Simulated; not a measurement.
# MgSiH2 (singlet): wave-function methods side by side at distance Si1–H3 = 1.828 Å, 6-31G

Aim: climb from Hartree-Fock through coupled cluster and multireference methods for MgSiH2 (singlet) at one geometry and basis, and see what each rung misses.

Computed with an electronic-structure code, Gaussian basis. Level: 6-31G, core rule «outside noble gas», up to 10 orbitals frozen.

To be run: UHF; CCSD(T) on RHF; CCSD(T) on UHF; BCCD(T) on RHF; CISD; CCSDT(Q) on RHF; CCSDT(Q) on UHF; CCSDTQ on RHF; CASSCF and MRCISD+Q, 2 electrons in 2 orbitals; CASSCF and NEVPT2, 2 electrons in 2 orbitals; Full CI.

38 further runs of the same task are left out: 16 for a known fault of the program, 18 that didn't finish, 4 set aside as unsound or not needed. Runs told in other sessions of the task aren't counted.

## (1) What is computed

The geometry derives from a PBE0/def2-TZVP stationary point (not a proven minimum). One bond is set to the value named and the two fragments are kept rigid.

4 atoms, charge 0, spin multiplicity 1.

Atoms are counted from 1 here; the program's logs count them from 0.

Bond lengths: Si1–Mg2 2.671 Å, Mg2–H4 1.719 Å. Angles: Si1–Mg2–H4 177.9°.

In the tables R marks a restricted determinant and U an unrestricted one; 'pair' is the active space of 2 electrons in 2 orbitals; energies count from the table's Hartree-Fock row.

## (2) UHF

in.yaml

```yaml
crystal:
  periodic: [false, false, false]
  atoms:
    - {symbol: Si, position_ang: [0.000000, -0.081238, 1.273696]}
    - {symbol: Mg, position_ang: [0.000000, 0.020539, -1.395256]}
    - {symbol: H, position_ang: [0.000000, 1.746753, 1.267858]}
    - {symbol: H, position_ang: [0.000000, 0.021621, -3.113871]}
basis:
  gaussian: {orbitals: 6-31G}
magnetization: {spin_polarized: true, initial_magnetization: 0}
hamiltonian: {xc: hf}
output: {orbitals: {seedname: orbitals}}
```

On the command line:

```sh
dft run in.yaml --threads 1 --pin off --events-out ev --progress --plain --max-ram 2393MiB
```

Log:

```text
Functional definition: HF
  name "HF"
  cite "Fock, Z. Phys. 61, 126 (1930) doi:10.1007/BF01340294"
  parent pbe
  exchange = exact_x
  correlation = 0
336 factors; integrals over basis functions are off by at most 2.0e-4 eV
mean field evaluation 1: about -13320.4352 eV, gradient 5.9e0 eV
mean field evaluation 2: about -13320.4673 eV, gradient 5.9e0 eV
mean field evaluation 4: about -13321.1588 eV, gradient 5.8e-1 eV
mean field evaluation 8: about -13321.1691 eV, gradient 1.8e-3 eV
mean field evaluation 16: about -13321.3579 eV, gradient 9.2e-3 eV
mean field evaluation 32: about -13321.1541 eV, gradient 6.3e-1 eV
mean field evaluation 64: about -13320.6578 eV, gradient 2.6e0 eV
mean field evaluation 96: about -13321.0466 eV, gradient 1.9e0 eV
mean field -13321.35788304 eV, -489.5508726609 hartree, gradient 3.3e-5 eV, S^2 0.635838; 6 other end points of the search recorded, 0 dependent functions left out
reference -13321.35788304 eV, -489.5508726609 hartree; 14, 14 occupied and 16, 16 virtual orbitals, 336 factors
Total energy: -13321.35788304 eV, -489.5508726609 hartree
```

Wall time 0.48 s (1 thread of Arm Neoverse V1, shared host).

From the report: ⟨S²⟩ of the determinant 0.636 (pure singlet: 0.00). The determinant of HF (⟨S²⟩ 0.64) is far from a pure spin state, so its energy mixes those of several spin states; that is harmless only where they are near-degenerate.

The unrestricted solution breaks the spin symmetry, so the restricted determinant is unstable here.

## (3) CCSD(T) on RHF

Changes to in.yaml since step 2:

```diff
@@ -9,4 +9,4 @@
   gaussian: {orbitals: 6-31G}
-magnetization: {spin_polarized: true, initial_magnetization: 0}
-hamiltonian: {xc: hf}
-output: {orbitals: {seedname: orbitals}}
+magnetization: {spin_polarized: false}
+correlation: {method: ccsd_t, electrons: outside_noble_gas}
+output: {forces: true}
```

Launched as before.

Log:

```text
Functional definition: HF
  name "HF"
  cite "Fock, Z. Phys. 61, 126 (1930) doi:10.1007/BF01340294"
  parent pbe
  exchange = exact_x
  correlation = 0
336 factors; integrals over basis functions are off by at most 2.0e-4 eV
mean field evaluation 1: about -13320.4352 eV, gradient 8.3e0 eV
mean field evaluation 2: about -13320.4673 eV, gradient 8.4e0 eV
mean field evaluation 4: about -13321.1588 eV, gradient 8.2e-1 eV
mean field evaluation 8: about -13321.1691 eV, gradient 1.0e-3 eV
mean field evaluation 16: about -13321.1690 eV, gradient 6.4e-2 eV
mean field evaluation 32: about -13321.1691 eV, gradient 2.5e-6 eV
mean field evaluation 64: about -13318.4896 eV, gradient 9.8e-4 eV
mean field -13321.16907763 eV, -489.5439341902 hartree, gradient 2.5e-6 eV, S^2 0.000000; 2 other end points of the search recorded, 0 dependent functions left out; unrestricted orbitals would lower it
determinant -13321.16907763 eV, -489.5439341902 hartree, with singles and doubles -13323.59474607 eV, -489.6330758613 hartree
determinant -13318.48964971 eV, -489.4454670302 hartree, with singles and doubles -13321.01265450 eV, -489.5381857464 hartree
10 core orbitals not correlated: weight in the atoms' cores, before any rotation towards them, 1.000 or more for the frozen orbitals, at most 0.000 for the correlated occupied ones
reference -13321.16907763 eV, -489.5439341902 hartree; 4, 4 occupied and 16, 16 virtual orbitals, 336 factors
second order -1.66673022 eV of doubles, -0.00000000 eV of singles
cycle   1  -2.42544023 eV  change    2.3e-4 eV  update   1.4e-3
cycle   2  -2.42527569 eV  change    1.6e-4 eV  update   1.1e-3
cycle   3  -2.42521108 eV  change    6.5e-5 eV  update   6.5e-4
cycle   4  -2.42537210 eV  change   -1.6e-4 eV  update   2.2e-4
cycle   5  -2.42549950 eV  change   -1.3e-4 eV  update   6.7e-5
cycle   6  -2.42560244 eV  change   -1.0e-4 eV  update   2.5e-5
cycle   7  -2.42562574 eV  change   -2.3e-5 eV  update   7.3e-6
cycle   8  -2.42562667 eV  change   -9.3e-7 eV  update   3.0e-6
cycle   9  -2.42562478 eV  change    1.9e-6 eV  update   1.0e-6
perturbative correction -0.04301420 eV, -0.0015807427 hartree
the calculation of the forces begins
Total energy: -13323.63771661 eV, -489.6346549996 hartree
Atom 0 at     0.000000    -0.081238     1.273696 Å, force    -0.000000     1.568565     0.481814 eV/Å
Atom 1 at     0.000000     0.020539    -1.395256 Å, force    -0.000000     0.040560    -0.062181 eV/Å
Atom 2 at     0.000000     1.746753     1.267858 Å, force    -0.000000    -1.605642    -0.019771 eV/Å
Atom 3 at     0.000000     0.021621    -3.113871 Å, force     0.000000    -0.003482    -0.399862 eV/Å
Dipole moment:    -0.000000    -0.103099     0.000706 e Å
```

Run time: 0.6 s. Hardware: 1 thread of Arm Neoverse V1, shared host.

From the report: correlation -2.4686 eV; T1 0.020; largest double amplitude 0.10.

## (4) CCSD(T) on UHF

Changes to in.yaml since step 3:

```diff
@@ -9,3 +9,3 @@
   gaussian: {orbitals: 6-31G}
-magnetization: {spin_polarized: false}
+magnetization: {spin_polarized: true, initial_magnetization: 0}
 correlation: {method: ccsd_t, electrons: outside_noble_gas}
```

Same command.

Log:

```text
Functional definition: HF
  name "HF"
  cite "Fock, Z. Phys. 61, 126 (1930) doi:10.1007/BF01340294"
  parent pbe
  exchange = exact_x
  correlation = 0
336 factors; integrals over basis functions are off by at most 2.0e-4 eV
mean field evaluation 1: about -13320.4352 eV, gradient 5.9e0 eV
mean field evaluation 2: about -13320.4673 eV, gradient 5.9e0 eV
mean field evaluation 4: about -13321.1588 eV, gradient 5.8e-1 eV
mean field evaluation 8: about -13321.1691 eV, gradient 1.8e-3 eV
mean field evaluation 16: about -13321.3579 eV, gradient 9.2e-3 eV
mean field evaluation 32: about -13321.1691 eV, gradient 1.1e-4 eV
mean field evaluation 64: about -13320.0870 eV, gradient 3.5e0 eV
mean field evaluation 96: about -13320.8989 eV, gradient 2.1e0 eV
mean field evaluation 128: about -13321.3486 eV, gradient 2.9e-1 eV
mean field evaluation 160: about -13319.2168 eV, gradient 1.1e-2 eV
mean field evaluation 192: about -13319.1981 eV, gradient 1.9e0 eV
mean field evaluation 224: about -13318.4865 eV, gradient 3.1e-1 eV
mean field evaluation 256: about -13316.7803 eV, gradient 5.2e0 eV
mean field evaluation 288: about -13321.1691 eV, gradient 4.2e-4 eV
mean field evaluation 320: about -13318.2262 eV, gradient 6.3e0 eV
mean field evaluation 352: about -13319.2168 eV, gradient 2.1e-3 eV
mean field evaluation 384: about -13318.4896 eV, gradient 3.4e-2 eV
mean field evaluation 416: about -13317.9487 eV, gradient 2.9e-1 eV
mean field -13321.35788304 eV, -489.5508726609 hartree, gradient 2.1e-6 eV, S^2 0.635831; 14 other end points of the search recorded, 0 dependent functions left out
determinant -13321.35788304 eV, -489.5508726609 hartree, with singles and doubles -13323.58144908 eV, -489.6325872058 hartree
determinant -13320.95213862 eV, -489.5359618286 hartree, with singles and doubles -13323.22674739 eV, -489.6195521593 hartree
determinant -13319.21676810 eV, -489.4721881382 hartree, with singles and doubles -13321.16807155 eV, -489.5438972176 hartree
determinant -13318.48964971 eV, -489.4454670302 hartree, with singles and doubles -13321.01360372 eV, -489.5382206293 hartree
determinant -13317.94943205 eV, -489.4256143975 hartree, with singles and doubles -13319.97357669 eV, -489.5000003410 hartree
determinant -13321.35788304 eV, -489.5508726609 hartree, with singles and doubles -13323.59271537 eV, -489.6330012345 hartree
determinant -13320.95213862 eV, -489.5359618286 hartree, with singles and doubles -13323.29312195 eV, -489.6219913791 hartree
determinant -13321.16907763 eV, -489.5439341902 hartree, with singles and doubles -13323.59473955 eV, -489.6330756216 hartree
determinant -13321.16907763 eV, -489.5439341902 hartree, with singles and doubles -13323.59470315 eV, -489.6330742841 hartree
10 core orbitals not correlated: weight in the atoms' cores, before any rotation towards them, 1.000 or more for the frozen orbitals, at most 0.000 for the correlated occupied ones
reference -13321.35788304 eV, -489.5508726609 hartree; 4, 4 occupied and 16, 16 virtual orbitals, 336 factors
second order -1.50376345 eV of doubles, -0.00000000 eV of singles
cycle   1  -2.23482880 eV  change    3.5e-6 eV  update   4.3e-6
cycle   2  -2.23482583 eV  change    3.0e-6 eV  update   3.3e-6
cycle   3  -2.23482434 eV  change    1.5e-6 eV  update   2.3e-6
cycle   4  -2.23482488 eV  change   -5.4e-7 eV  update   1.9e-6
cycle   5  -2.23482500 eV  change   -1.2e-7 eV  update   1.7e-6
cycle   6  -2.23482463 eV  change    3.7e-7 eV  update   1.6e-6
cycle   7  -2.23482466 eV  change   -3.2e-8 eV  update   1.6e-6
cycle   8  -2.23482453 eV  change    1.3e-7 eV  update   1.6e-6
cycle   9  -2.23482328 eV  change    1.2e-6 eV  update   1.6e-6
cycle  10  -2.23482107 eV  change    2.2e-6 eV  update   1.6e-6
cycle  11  -2.23482015 eV  change    9.2e-7 eV  update   1.6e-6
cycle  12  -2.23481969 eV  change    4.6e-7 eV  update   9.2e-7
cycle  13  -2.23481970 eV  change   -8.2e-9 eV  update   5.2e-7
cycle  14  -2.23481940 eV  change    3.0e-7 eV  update   2.7e-7
perturbative correction -0.04205874 eV, -0.0015456302 hartree
the calculation of the forces begins
Total energy: -13323.63476117 eV, -489.6345463891 hartree
Atom 0 at     0.000000    -0.081238     1.273696 Å, force    -0.000000     1.586413     0.421612 eV/Å
Atom 1 at     0.000000     0.020539    -1.395256 Å, force    -0.000000     0.022691    -0.027474 eV/Å
Atom 2 at     0.000000     1.746753     1.267858 Å, force    -0.000000    -1.609265    -0.004949 eV/Å
Atom 3 at     0.000000     0.021621    -3.113871 Å, force     0.000000     0.000161    -0.389189 eV/Å
Dipole moment:     0.000000    -0.101852    -0.012658 e Å
```

Wall time 2.4 s (1 thread of Arm Neoverse V1, shared host).

From the report: ⟨S²⟩ of the determinant 0.636 (pure singlet: 0.00); correlation -2.2769 eV; T1 0.085; largest double amplitude 0.10. The determinant of CCSD(T) (⟨S²⟩ 0.64) is far from a pure spin state, so its energy mixes those of several spin states; high orders of coupled cluster remove much of that, low ones don't.

## (5) BCCD(T) on RHF

Changes to in.yaml since step 4:

```diff
@@ -9,4 +9,3 @@
   gaussian: {orbitals: 6-31G}
-magnetization: {spin_polarized: true, initial_magnetization: 0}
-correlation: {method: ccsd_t, electrons: outside_noble_gas}
-output: {forces: true}
+magnetization: {spin_polarized: false}
+correlation: {method: bccd_t, electrons: outside_noble_gas}
```

Launched as before.

Log:

```text
Functional definition: HF
  name "HF"
  cite "Fock, Z. Phys. 61, 126 (1930) doi:10.1007/BF01340294"
  parent pbe
  exchange = exact_x
  correlation = 0
336 factors; integrals over basis functions are off by at most 2.0e-4 eV
mean field evaluation 1: about -13320.4352 eV, gradient 8.3e0 eV
mean field evaluation 2: about -13320.4673 eV, gradient 8.4e0 eV
mean field evaluation 4: about -13321.1588 eV, gradient 8.2e-1 eV
mean field evaluation 8: about -13321.1691 eV, gradient 1.0e-3 eV
mean field evaluation 16: about -13321.1690 eV, gradient 6.4e-2 eV
mean field evaluation 32: about -13321.1691 eV, gradient 2.5e-6 eV
mean field evaluation 64: about -13318.4896 eV, gradient 9.8e-4 eV
mean field -13321.16907763 eV, -489.5439341902 hartree, gradient 2.5e-6 eV, S^2 0.000000; 2 other end points of the search recorded, 0 dependent functions left out; unrestricted orbitals would lower it
determinant -13321.16907763 eV, -489.5439341902 hartree, with singles and doubles -13323.59474607 eV, -489.6330758613 hartree
determinant -13318.48964971 eV, -489.4454670302 hartree, with singles and doubles -13321.01265450 eV, -489.5381857464 hartree
10 core orbitals not correlated: weight in the atoms' cores, before any rotation towards them, 1.000 or more for the frozen orbitals, at most 0.000 for the correlated occupied ones
reference -13321.16907763 eV, -489.5439341902 hartree; 4, 4 occupied and 16, 16 virtual orbitals, 336 factors
second order -1.66673022 eV of doubles, -0.00000000 eV of singles
cycle   1  -2.42605457 eV  change   -3.9e-4 eV  update   4.6e-3
cycle   2  -2.42498328 eV  change    1.1e-3 eV  update   1.3e-3
cycle   3  -2.42470568 eV  change    2.8e-4 eV  update   7.9e-4
cycle   4  -2.42465433 eV  change    5.1e-5 eV  update   4.8e-4
cycle   5  -2.42484968 eV  change   -2.0e-4 eV  update   2.3e-4
cycle   6  -2.42497078 eV  change   -1.2e-4 eV  update   8.7e-5
cycle   7  -2.42502145 eV  change   -5.1e-5 eV  update   3.0e-5
cycle   8  -2.42503715 eV  change   -1.6e-5 eV  update   9.9e-6
cycle   9  -2.42503819 eV  change   -1.0e-6 eV  update   3.7e-6
perturbative correction -0.04368411 eV, -0.0016053614 hartree
Total energy: -13323.63779993 eV, -489.6346580613 hartree
```

Run time: 0.45 s. Hardware: 1 thread of Arm Neoverse V1, shared host.

From the report: correlation -2.4687 eV; largest double amplitude 0.10.

## (6) CISD

Changes to in.yaml since step 5:

```diff
@@ -9,3 +9,2 @@
   gaussian: {orbitals: 6-31G}
-magnetization: {spin_polarized: false}
-correlation: {method: bccd_t, electrons: outside_noble_gas}
+correlation: {active_space: {ras: {orbitals: [4, 0, 16], electrons: 8, max_holes: 2, max_particles: 2}, fixed_orbitals: true}}
```

Launched as before.

Log:

```text
Functional definition: HF
  name "HF"
  cite "Fock, Z. Phys. 61, 126 (1930) doi:10.1007/BF01340294"
  parent pbe
  exchange = exact_x
  correlation = 0
336 factors; integrals over basis functions are off by at most 2.0e-4 eV
mean field evaluation 1: about -13320.4352 eV, gradient 8.3e0 eV
mean field evaluation 2: about -13320.4673 eV, gradient 8.4e0 eV
mean field evaluation 4: about -13321.1588 eV, gradient 8.2e-1 eV
mean field evaluation 8: about -13321.1691 eV, gradient 1.0e-3 eV
mean field evaluation 16: about -13318.4896 eV, gradient 2.5e-2 eV
mean field -13321.16907763 eV, -489.5439341902 hartree, gradient 2.5e-6 eV, S^2 0.000000; 2 other end points of the search recorded, 0 dependent functions left out
reference -13321.16907763 eV, -489.5439341902 hartree; 14, 14 occupied and 16, 16 virtual orbitals, 336 factors
state -13323.44128147 eV, -489.6274361410 hartree
Total energy: -13323.44128147 eV, -489.6274361410 hartree
```

Run time: 0.51 s. Hardware: 1 thread of Arm Neoverse V1, shared host.

From the report: 3,521 determinants.

## (7) CCSDT(Q) on RHF

Changes to in.yaml since step 6:

```diff
@@ -9,2 +9,3 @@
   gaussian: {orbitals: 6-31G}
-correlation: {active_space: {ras: {orbitals: [4, 0, 16], electrons: 8, max_holes: 2, max_particles: 2}, fixed_orbitals: true}}
+magnetization: {spin_polarized: false}
+correlation: {method: ccsdt_q, electrons: outside_noble_gas}
```

Same command.

Log:

```text
Functional definition: HF
  name "HF"
  cite "Fock, Z. Phys. 61, 126 (1930) doi:10.1007/BF01340294"
  parent pbe
  exchange = exact_x
  correlation = 0
613 factors; integrals over basis functions are off by at most 1.7e-7 eV
mean field evaluation 1: about -13320.4351 eV, gradient 8.3e0 eV
mean field evaluation 2: about -13320.4674 eV, gradient 8.4e0 eV
mean field evaluation 4: about -13321.1588 eV, gradient 8.2e-1 eV
mean field evaluation 8: about -13321.1692 eV, gradient 1.1e-3 eV
mean field evaluation 16: about -13321.1691 eV, gradient 6.4e-2 eV
mean field evaluation 32: about -13321.1692 eV, gradient 2.8e-6 eV
mean field evaluation 64: about -13318.4898 eV, gradient 9.8e-4 eV
mean field -13321.16919297 eV, -489.5439384288 hartree, gradient 2.8e-6 eV, S^2 0.000000; 2 other end points of the search recorded, 0 dependent functions left out; unrestricted orbitals would lower it
determinant -13321.16919297 eV, -489.5439384288 hartree, with singles and doubles -13323.59486471 eV, -489.6330802210 hartree
determinant -13318.48976175 eV, -489.4454711477 hartree, with singles and doubles -13321.01275622 eV, -489.5381894843 hartree
10 core orbitals not correlated: weight in the atoms' cores, before any rotation towards them, 1.000 or more for the frozen orbitals, at most 0.000 for the correlated occupied ones
reference -13321.16919297 eV, -489.5439384288 hartree; 4, 4 occupied and 16, 16 virtual orbitals, 613 factors
second order -1.66676301 eV of doubles, -0.00000000 eV of singles
cycle   1  -2.11831315 eV  change   -4.5e-1 eV  update   7.9e-2
cycle   2  -2.44166310 eV  change   -3.2e-1 eV  update   4.0e-2
cycle   3  -2.47676673 eV  change   -3.5e-2 eV  update   1.5e-2
cycle   4  -2.48244436 eV  change   -5.7e-3 eV  update   8.1e-3
cycle   5  -2.48457662 eV  change   -2.1e-3 eV  update   4.0e-3
cycle   6  -2.48493117 eV  change   -3.5e-4 eV  update   2.3e-3
cycle   7  -2.48513887 eV  change   -2.1e-4 eV  update   1.3e-3
cycle   8  -2.48553399 eV  change   -4.0e-4 eV  update   7.6e-4
cycle   9  -2.48562175 eV  change   -8.8e-5 eV  update   4.1e-4
cycle  10  -2.48539346 eV  change    2.3e-4 eV  update   1.7e-4
cycle  11  -2.48537767 eV  change    1.6e-5 eV  update   7.6e-5
cycle  12  -2.48538460 eV  change   -6.9e-6 eV  update   3.6e-5
cycle  13  -2.48542209 eV  change   -3.7e-5 eV  update   1.7e-5
cycle  14  -2.48542941 eV  change   -7.3e-6 eV  update   8.4e-6
cycle  15  -2.48542564 eV  change    3.8e-6 eV  update   4.7e-6
cycle  16  -2.48542137 eV  change    4.3e-6 eV  update   2.2e-6
cycle  17  -2.48542023 eV  change    1.1e-6 eV  update   1.1e-6
cycle  18  -2.48542014 eV  change    9.0e-8 eV  update   6.6e-7
perturbative correction -0.00414103 eV, -0.0001521802 hartree
Total energy: -13323.65875414 eV, -489.6354281144 hartree
```

Run time: 0.96 s. Hardware: 1 thread of Arm Neoverse V1, shared host.

From the report: correlation -2.4896 eV; T1 0.021; largest double amplitude 0.10.

(Continued in part 2 of 2.)
